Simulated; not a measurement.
According to HSE06 (plane waves, PAW), BN in the zinc blende structure (F-43m) relaxes to a = 3.596 Å. B has 4 nearest neighbours from 1.56 Å (tetrahedral); N has 4 nearest neighbours from 1.56 Å (tetrahedral).

The Kohn–Sham gap is 5.80 eV (indirect). The valence maximum lies at Γ and the conduction minimum at X (3 equivalent valleys).

The bulk modulus is 403 GPa. Bader charges are B +2.24, N -2.24 e.

Measured, for comparison: gap (eV) 6.20 [room temperature; 300 K; as given in arXiv:1206.3780] against 5.80; a (Å) 3.593 [static lattice; 0 K; as given in Tamar Goldzak, Xiao Wang, Hong-Zhou Ye et al., The Journal of Chemical Physics (2022), arXiv:2208.04865] against 3.596; B₀ (GPa) 410 [static lattice; 0 K; as given in Daniel Mejia-Rodriguez, S. B. Trickey, Physical review. B. (2018), arXiv:1807.09216] against 403. The calculation is for a static lattice.

The HSE06 relaxation kept the symmetry of its start. The hybrid was solved on a 10×10×10 k-mesh and along the band path; its band edges are the extreme levels found there.

Potentials: the earlier of the program's two PAW sets. The files were generated under PBE; for other functionals the program regenerates the frozen cores, and for LDA and PBEsol the local potential too.
